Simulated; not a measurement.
Pd, first-principles data

Pd:
Space group Fm-3m (No. 225); a = b = c = 3.8895 Å, α = β = γ = 90.00°

```tsv
atom	site	symmetry	x	y	z
Pd	4a	m-3m	0.0000	0.0000	0.0000
```
(The calculation used a cell of 1 atom; values per cell refer to that cell.)

Space group Fm-3m (No. 225), fcc (Cu type); conventional cell a = 3.8895 Å, b = 3.8895 Å, c = 3.8895 Å, α = 90.00°, β = 90.00°, γ = 90.00°.

Method: the unnamed program at the PBE+D3(BJ) level (PAW). The cell and atoms are relaxed at this level. Other levels are named where they apply.

Cell and energy:

```yaml
volume_per_atom: 14.71 Å³
density: 12.01 g/cm³
```

Electronic structure:

```yaml
electronic_character: metallic (no gap)
Density of states at the Fermi level: 2.4 states/eV per atom (mean over ±0.08 eV)
```

Mechanics:

```yaml
Bulk modulus (Birch–Murnaghan fit): 1930 kbar
Pressure derivative B′: 5.5
Elastic constants (relaxed ions, GPa): C11 = 236, C12 = 173, C44 = 87.4
mechanical_stability: stable (all eigenvalues of C positive)
hill_bulk_and_shear_moduli: 194 and 58.0 GPa
Young's modulus: 158 GPa
Poisson's ratio: 0.36
debye_temperature_from_the_elastic_constants: 301 K
```

Measured values beside these (the calculation is for a static lattice, so differences also hold thermal and zero-point effects unless the basis says static lattice):

| quantity | measured | PBE+D3(BJ) | basis and source |
|---|---|---|---|
| a (Å) | 3.876 | 3.889 | static lattice; 0 K; static lattice: zero-point anharmonic expansion removed; as given in Daniel Mejia-Rodriguez, S. B. Trickey, Physical review. B. (2018), arXiv:1807.09216 |
| B₀ (GPa) | 195 | 193 | static lattice; 0 K; zero-point energy and finite temperature contributions removed; as given in Vázquez-Parga, Fernández-Martínez, Viñes, J. Chem. Theory Comput. (2023), doi:10.1021/acs.jctc.3c00612 |
| C11 (GPa) | 234 | 236 | 0 K or low temperature; 0 K; extrapolated to 0 K; zero-point effects included; as given in Cristiano Malica, Andrea Dal Corso, Journal of Physics Condensed Matter (2021), arXiv:2109.00459 |
| C12 (GPa) | 176 | 173 | 0 K or low temperature; 0 K; extrapolated to 0 K; zero-point effects included; as given in Cristiano Malica, Andrea Dal Corso, Journal of Physics Condensed Matter (2021), arXiv:2109.00459 |
| C44 (GPa) | 71.2 | 87.4 | 0 K or low temperature; 0 K; extrapolated to 0 K; zero-point effects included; as given in Cristiano Malica, Andrea Dal Corso, Journal of Physics Condensed Matter (2021), arXiv:2109.00459 |

The PBE+D3(BJ) relaxation kept the symmetry of its start. The run is not spin-polarised. The pairwise dispersion correction was not fitted to metals. As this level gives no gap, shear constants depend on the k-mesh and smearing (Fermi–Dirac, 0.1 eV here). On the denser mesh and wider smearing of the elastic run this cell carries a stress of 0.4 GPa. Scalar-relativistic: spin–orbit coupling is off unless named, which matters more the heavier the elements.

Potentials: the later of the program's two PAW sets.
